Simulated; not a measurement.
Te:
```cif
data_Te3
_chemical_formula_sum 'Te3'
_space_group_name_H-M_alt 'P3121'
_space_group_IT_number 152
_space_group_name_Hall 'P 31 2"'
_cell_length_a 4.31721
_cell_length_b 4.31721
_cell_length_c 5.95697
_cell_angle_alpha 90.000
_cell_angle_beta 90.000
_cell_angle_gamma 120.000
loop_
_atom_site_label
_atom_site_type_symbol
_atom_site_symmetry_multiplicity
_atom_site_Wyckoff_symbol
_atom_site_fract_x
_atom_site_fract_y
_atom_site_fract_z
_atom_site_occupancy
Te1 Te 3 a 0.71619 0.71619 0.00000 1
```

Relaxed with PBEsol.

Which orbitals make up the states near the Fermi level at the PBEsol level (PAW)?

Within 0.5 eV of the Fermi level: Te 5p 91 %, Te 5s 6 %. Projections are on Löwdin-orthogonalised atomic valence shells; empty p or d shells of many metals are not among them.

Tabulate the density of states.

States/eV per cell of 3 atoms, in 0.25 eV bins, energy from the Fermi level.

```csv
E (eV),total,Te 5p,Te 5s
-7.85,0.00,0.00,0.00
-7.60,0.00,0.00,0.00
-7.35,0.00,0.00,0.00
-7.10,0.00,0.00,0.00
-6.85,0.00,0.00,0.00
-6.60,0.00,0.00,0.00
-6.35,0.00,0.00,0.00
-6.10,0.30,0.29,0.00
-5.85,0.83,0.81,0.01
-5.60,1.31,1.28,0.03
-5.35,1.68,1.64,0.03
-5.10,2.23,2.17,0.04
-4.85,3.07,2.98,0.07
-4.60,2.53,2.43,0.08
-4.35,1.98,1.89,0.08
-4.10,2.24,2.12,0.10
-3.85,2.99,2.83,0.14
-3.60,2.27,2.14,0.12
-3.35,2.02,1.88,0.11
-3.10,2.05,1.91,0.11
-2.85,2.07,1.93,0.11
-2.60,2.00,1.87,0.11
-2.35,1.92,1.78,0.11
-2.10,2.07,1.92,0.12
-1.85,2.33,2.16,0.13
-1.60,2.32,2.15,0.13
-1.35,2.38,2.20,0.13
-1.10,2.74,2.53,0.14
-0.85,2.63,2.44,0.13
-0.60,1.57,1.45,0.09
-0.35,0.46,0.42,0.03
-0.10,0.02,0.01,0.00
0.15,0.07,0.07,0.00
0.40,1.85,1.68,0.10
0.65,3.09,2.82,0.14
0.90,2.41,2.20,0.09
1.15,2.36,2.17,0.07
1.40,2.68,2.47,0.06
1.65,2.37,2.18,0.04
1.90,2.25,2.06,0.03
2.15,1.95,1.77,0.03
2.40,2.08,1.81,0.02
2.65,1.34,1.02,0.01
2.90,1.24,0.80,0.01
3.15,1.17,0.64,0.01
3.40,1.17,0.46,0.00
3.65,1.30,0.22,0.00
3.90,1.56,0.11,0.00
4.15,1.57,0.08,0.00
4.40,1.14,0.04,0.00
4.65,1.10,0.02,0.00
```

Space group P3_121 (trigonal Se type). The cell was relaxed with PBEsol under the symmetry of its start. A crystal of weakly bound chains computed without a dispersion correction: the cell and the soft elastic constants depend strongly on that. The measured gap is 0.33 eV (compiled measured gap; kind and temperature not stated; temperature not stated; as given in Manish Kothakonda, Aaron D. Kaplan, Eric B. Isaacs et al., ACS Materials Au (2022), arXiv:2208.02841), which this level misses. Scalar-relativistic: spin–orbit coupling is off unless named, which matters more the heavier the elements.

Potentials: the later of the program's two PAW sets.
